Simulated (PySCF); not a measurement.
**NS (SMILES [N]=S): U-r2SCAN/cc-pVTZ**

Aim: the vertical doublet–quartet gap of NS at U-r2SCAN/cc-pVTZ, from 2 runs. 

Program for the calculation: PySCF 2.14.0.

4 further runs of the same task are left out: 1 that didn't finish, 3 set aside as unsound or not needed. Runs told in other sessions of the task aren't counted.

## (1) The system as given

NS has 2 atoms, charge 0, and is taken as a doublet. As SMILES, `[N]=S`. The coordinates come from a GFN2-xTB relaxation.

Bond lengths: N1–S2 1.463 Å.

## (2) A single-point energy at U-r2SCAN/cc-pVTZ

Input file run.py:

```python
# Mononitrogen monosulfide
from pyscf import gto, dft

mol = gto.M(
    atom='''
N    0.000000   0.000000   0.000000
S    0.000000   0.000000   1.463180
''',
    max_memory=1860,
    charge=0,
    verbose=4,
    basis='cc-pvtz',
    spin=1,
)

ks = dft.UKS(mol, xc='r2scan')
ks.grids.level = 5
ks.conv_tol = 1e-10
ks.kernel()
if not ks.converged:
    ks = ks.newton().run(ks.mo_coeff, ks.mo_occ)

e_final = ks.e_tot
print('E = %.10f Eh' % e_final)
```

The run is started by

```console
$ OMP_NUM_THREADS=1 python run.py
```

Output:

```text
PySCF version 2.14.0

[INPUT] num. atoms = 2
[INPUT] num. electrons = 23
[INPUT] charge = 0
[INPUT] spin (= nelec alpha-beta = 2S) = 1
[INPUT] symmetry False subgroup None
[INPUT] Mole.unit = angstrom
[INPUT] Symbol           X                Y                Z      unit          X                Y                Z       unit  Magmom
[INPUT]  1 N      0.000000000000   0.000000000000   0.000000000000 AA    0.000000000000   0.000000000000   0.000000000000 Bohr   0.0
[INPUT]  2 S      0.000000000000   0.000000000000   1.463180000000 AA    0.000000000000   0.000000000000   2.765009470941 Bohr   0.0

nuclear repulsion = 40.5061903682664
number of shells = 18
number of NR pGTOs = 101
number of NR cGTOs = 64
basis = cc-pvtz
ecp = {}

******** <class 'pyscf.dft.uks.UKS'> ********
method = UKS
initial guess = minao
damping factor = 0
level_shift factor = 0
DIIS = <class 'pyscf.scf.diis.CDIIS'>
diis_start_cycle = 1
diis_space = 8
diis_damp = 0
SCF conv_tol = 1e-10
SCF conv_tol_grad = None
SCF max_cycles = 50
direct_scf = True
direct_scf_tol = 1e-13
number electrons alpha = 12  beta = 11
XC library pyscf.dft.libxc version 7.0.0
    S. Lehtola, C. Steigemann, M. J.T. Oliveira, and M. A.L. Marques.,  SoftwareX 7, 1–5 (2018)
XC functionals = r2scan
    J. W. Furness, A. D. Kaplan, J. Ning, J. P. Perdew, and J. Sun.,  J. Phys. Chem. Lett. 11, 8208-8215 (2020)
    J. W. Furness, A. D. Kaplan, J. Ning, J. P. Perdew, and J. Sun.,  J. Phys. Chem. Lett. 11, 9248-9248 (2020)
    J. W. Furness, A. D. Kaplan, J. Ning, J. P. Perdew, and J. Sun.,  J. Phys. Chem. Lett. 11, 8208-8215 (2020)
    J. W. Furness, A. D. Kaplan, J. Ning, J. P. Perdew, and J. Sun.,  J. Phys. Chem. Lett. 11, 9248-9248 (2020)
radial grids:
    Treutler-Ahlrichs [JCP 102, 346 (1995); DOI:10.1063/1.469408] (M4) radial grids

becke partition: Becke, JCP 88, 2547 (1988); DOI:10.1063/1.454033
pruning grids: <function nwchem_prune>
grids dens level: 5
symmetrized grids: False
atomic radii adjust function: <function treutler_atomic_radii_adjust>
small_rho_cutoff = 0
Set gradient conv threshold to 1e-05
tot grids = 85168
init E= -453.055469440744

[... the frontier-level lines of each cycle are left out ...]



cycle= 1 E= -452.804951679559  delta_E= 0.251  |g|= 0.258  |ddm|= 1.11
cycle= 2 E= -452.482568952728  delta_E= 0.322  |g|= 0.795  |ddm|= 0.564
cycle= 3 E= -452.84223552034  delta_E= -0.36  |g|= 0.0156  |ddm|= 0.435
cycle= 4 E= -452.842450357294  delta_E= -0.000215  |g|= 0.0045  |ddm|= 0.0193
cycle= 5 E= -452.842473426127  delta_E= -2.31e-05  |g|= 0.00274  |ddm|= 0.00705
cycle= 6 E= -452.842479102558  delta_E= -5.68e-06  |g|= 0.00112  |ddm|= 0.00248
cycle= 7 E= -452.842481457128  delta_E= -2.35e-06  |g|= 0.000488  |ddm|= 0.00204
cycle= 8 E= -452.842482207344  delta_E= -7.5e-07  |g|= 0.000286  |ddm|= 0.00126
cycle= 9 E= -452.842482562574  delta_E= -3.55e-07  |g|= 6.43e-05  |ddm|= 0.00138
cycle= 10 E= -452.842482573164  delta_E= -1.06e-08  |g|= 2.54e-05  |ddm|= 0.000257
cycle= 11 E= -452.842482574151  delta_E= -9.86e-10  |g|= 1.34e-05  |ddm|= 9.93e-05
cycle= 12 E= -452.842482574744  delta_E= -5.93e-10  |g|= 1.28e-05  |ddm|= 9.07e-05
cycle= 13 E= -452.842482575385  delta_E= -6.41e-10  |g|= 1.28e-05  |ddm|= 9.96e-05
cycle= 14 E= -452.842482576855  delta_E= -1.47e-09  |g|= 1.28e-05  |ddm|= 0.000229
cycle= 15 E= -452.842482593488  delta_E= -1.66e-08  |g|= 1.25e-05  |ddm|= 0.00262
cycle= 16 E= -452.842482678556  delta_E= -8.51e-08  |g|= 3.53e-05  |ddm|= 0.0151
cycle= 17 E= -452.842482694588  delta_E= -1.6e-08  |g|= 5.26e-05  |ddm|= 0.00344
cycle= 18 E= -452.842482684676  delta_E= 9.91e-09  |g|= 3.85e-05  |ddm|= 0.0022
cycle= 19 E= -452.842482712572  delta_E= -2.79e-08  |g|= 7.08e-05  |ddm|= 0.00645
cycle= 20 E= -452.84248268518  delta_E= 2.74e-08  |g|= 0.000446  |ddm|= 0.0362
cycle= 21 E= -452.842482650795  delta_E= 3.44e-08  |g|= 1.36e-05  |ddm|= 0.0493
cycle= 22 E= -452.842482699465  delta_E= -4.87e-08  |g|= 1.24e-05  |ddm|= 0.00951
cycle= 23 E= -452.842482698418  delta_E= 1.05e-09  |g|= 1.19e-05  |ddm|= 0.000224
cycle= 24 E= -452.842482745694  delta_E= -4.73e-08  |g|= 1.79e-05  |ddm|= 0.0114
cycle= 25 E= -452.842482788322  delta_E= -4.26e-08  |g|= 7.22e-05  |ddm|= 0.0169
cycle= 26 E= -452.842482787189  delta_E= 1.13e-09  |g|= 3.58e-05  |ddm|= 0.00187
cycle= 27 E= -452.842482795537  delta_E= -8.35e-09  |g|= 0.000117  |ddm|= 0.0196
cycle= 28 E= -452.842482802789  delta_E= -7.25e-09  |g|= 1.96e-05  |ddm|= 0.00783
cycle= 29 E= -452.842482804081  delta_E= -1.29e-09  |g|= 2.16e-05  |ddm|= 0.00505
cycle= 30 E= -452.842482804305  delta_E= -2.24e-10  |g|= 9.09e-06  |ddm|= 0.000872
cycle= 31 E= -452.842482804321  delta_E= -1.55e-11  |g|= 3.97e-06  |ddm|= 0.000311
Extra cycle  E= -452.84248280433  delta_E= -8.87e-12  |g|= 1.1e-06  |ddm|= 2.91e-06
converged SCF energy = -452.84248280433  <S^2> = 0.75642472  2S+1 = 2.0064144
E = -452.8424828043 Eh
```

It took 31 s on 1 thread of Arm Neoverse V2, shared host; peak memory 0.34 GiB.

## (3) The quartet at the same level

Input file calc.py:

```python
from pyscf import gto, dft

mol = gto.Mole()
mol.atom = [
    ('N', (0.000000, 0.000000, 0.000000)),
    ('S', (0.000000, 0.000000, 1.463180)),
]
mol.charge = 0
mol.basis = 'cc-pvtz'
mol.spin = 3
mol.max_memory = 1860
mol.verbose = 4
mol.build()

myscf = dft.UKS(mol, xc='r2scan')
myscf.conv_tol = 1e-10
myscf.grids.level = 5
myscf.kernel()
if not myscf.converged:
    myscf = myscf.newton().run(myscf.mo_coeff, myscf.mo_occ)

e_final = myscf.e_tot
print('E(%s) = %.9f' % ('R2SCAN', e_final))
```

The run is started by

```console
$ OMP_NUM_THREADS=1 python calc.py
```

Output:

```text
PySCF version 2.14.0

[INPUT] num. atoms = 2
[INPUT] num. electrons = 23
[INPUT] charge = 0
[INPUT] spin (= nelec alpha-beta = 2S) = 3
[INPUT] symmetry False subgroup None
[INPUT] Mole.unit = angstrom
[INPUT] Symbol           X                Y                Z      unit          X                Y                Z       unit  Magmom
[INPUT]  1 N      0.000000000000   0.000000000000   0.000000000000 AA    0.000000000000   0.000000000000   0.000000000000 Bohr   0.0
[INPUT]  2 S      0.000000000000   0.000000000000   1.463180000000 AA    0.000000000000   0.000000000000   2.765009470941 Bohr   0.0

nuclear repulsion = 40.5061903682664
number of shells = 18
number of NR pGTOs = 101
number of NR cGTOs = 64
basis = cc-pvtz
ecp = {}

******** <class 'pyscf.dft.uks.UKS'> ********
method = UKS
initial guess = minao
damping factor = 0
level_shift factor = 0
DIIS = <class 'pyscf.scf.diis.CDIIS'>
diis_start_cycle = 1
diis_space = 8
diis_damp = 0
SCF conv_tol = 1e-10
SCF conv_tol_grad = None
SCF max_cycles = 50
direct_scf = True
direct_scf_tol = 1e-13
number electrons alpha = 13  beta = 10
XC library pyscf.dft.libxc version 7.0.0
    S. Lehtola, C. Steigemann, M. J.T. Oliveira, and M. A.L. Marques.,  SoftwareX 7, 1–5 (2018)
XC functionals = r2scan
    J. W. Furness, A. D. Kaplan, J. Ning, J. P. Perdew, and J. Sun.,  J. Phys. Chem. Lett. 11, 8208-8215 (2020)
    J. W. Furness, A. D. Kaplan, J. Ning, J. P. Perdew, and J. Sun.,  J. Phys. Chem. Lett. 11, 9248-9248 (2020)
    J. W. Furness, A. D. Kaplan, J. Ning, J. P. Perdew, and J. Sun.,  J. Phys. Chem. Lett. 11, 8208-8215 (2020)
    J. W. Furness, A. D. Kaplan, J. Ning, J. P. Perdew, and J. Sun.,  J. Phys. Chem. Lett. 11, 9248-9248 (2020)
radial grids:
    Treutler-Ahlrichs [JCP 102, 346 (1995); DOI:10.1063/1.469408] (M4) radial grids

becke partition: Becke, JCP 88, 2547 (1988); DOI:10.1063/1.454033
pruning grids: <function nwchem_prune>
grids dens level: 5
symmetrized grids: False
atomic radii adjust function: <function treutler_atomic_radii_adjust>
small_rho_cutoff = 0
Set gradient conv threshold to 1e-05
tot grids = 85168
init E= -453.055469440744
[... the frontier-level lines of each cycle are left out ...]


cycle= 1 E= -452.692131070804  delta_E= 0.363  |g|= 0.157  |ddm|= 1.16


cycle= 2 E= -452.649843248351  delta_E= 0.0423  |g|= 0.341  |ddm|=  0.3


cycle= 3 E= -452.710638884777  delta_E= -0.0608  |g|= 0.04  |ddm|= 0.203


cycle= 4 E= -452.711719746494  delta_E= -0.00108  |g|= 0.0215  |ddm|= 0.0405


cycle= 5 E= -452.711963314965  delta_E= -0.000244  |g|= 0.00547  |ddm|= 0.0179


cycle= 6 E= -452.711982572301  delta_E= -1.93e-05  |g|= 0.00191  |ddm|= 0.00496


cycle= 7 E= -452.711985109748  delta_E= -2.54e-06  |g|= 0.000338  |ddm|= 0.00248


cycle= 8 E= -452.711985236791  delta_E= -1.27e-07  |g|= 0.000197  |ddm|= 0.000577


cycle= 9 E= -452.71198526539  delta_E= -2.86e-08  |g|= 3.2e-05  |ddm|= 0.000223


cycle= 10 E= -452.711985266261  delta_E= -8.71e-10  |g|= 4.68e-06  |ddm|= 4.34e-05


cycle= 11 E= -452.711985266278  delta_E= -1.72e-11  |g|= 1.45e-06  |ddm|= 6.06e-06


Extra cycle  E= -452.711985266272  delta_E= 5.74e-12  |g|= 3.58e-06  |ddm|= 2.78e-06
converged SCF energy = -452.711985266272  <S^2> = 3.76856  2S+1 = 4.0092693
E(R2SCAN) = -452.711985266
```

Run time: 13 s. Hardware: 1 thread of Arm Neoverse V2, shared host; peak memory 0.34 GiB.

## (4) Summary of results

Level: U-r2SCAN/cc-pVTZ.

| quantity | value |
| --- | --- |
| doublet: total energy | -452.84248 Eh |
| doublet: dipole moment | 1.80 D |
| doublet: HOMO energy (highest over α and β) | -5.04 eV |
| doublet: LUMO energy (lowest over α and β) | -4.40 eV |
| doublet: ⟨S²⟩ | 0.756 |
| quartet: total energy | -452.71199 Eh |
| quartet: dipole moment | 0.16 D |
| quartet: HOMO energy (highest over α and β) | -5.50 eV |
| quartet: ⟨S²⟩ | 3.769 |
| vertical energy of the quartet above the doublet | 3.551 eV |

What this shows: At this shape the quartet lies 3.55 eV (343 kJ/mol) above the doublet.
